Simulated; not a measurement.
In DFT-r²SCAN with PAW potentials, ZnGeP2 in the chalcopyrite structure (I-42d) relaxes to a = 5.447 Å, c = 10.730 Å. Zn has 4 nearest neighbours from 2.36 Å (tetrahedral); Ge has 4 nearest neighbours from 2.33 Å (tetrahedral); P has 4 nearest neighbours from 2.33 Å (tetrahedral). Its formation energy from the elements is -0.29 eV/atom, with no fitted shifts.

The Kohn–Sham gap is 1.43 eV (indirect). The valence maximum lies at Γ and the conduction minimum on the M–S line, 36 % of the way from M (4 equivalent valleys).

Measured, for comparison: gap (eV) 2.05 [pseudodirect; temperature not stated; sources disagree; as given in Sergey N. Rashkeev, Sukit Limpijumnong, Walter R. L. Lambrecht, Physical review. B, Condensed matter (1999), arXiv:cond-mat/9809378] against 1.43 (no spin–orbit coupling); a (Å) 5.463 [temperature not stated; as given in Sergey N. Rashkeev, Sukit Limpijumnong, Walter R. L. Lambrecht, Physical review. B, Condensed matter (1999), arXiv:cond-mat/9809378] against 5.447; c (Å) 10.740 [temperature not stated; as given in Sergey N. Rashkeev, Sukit Limpijumnong, Walter R. L. Lambrecht, Physical review. B, Condensed matter (1999), arXiv:cond-mat/9809378] against 10.730. The calculation is for a static lattice.

Symmetry was held in the r²SCAN relaxation. The references are the lowest solids computed at this level, not always the standard phases. Spin–orbit coupling is left out wherever it is not named.

Potentials: the later of the program's two PAW sets.
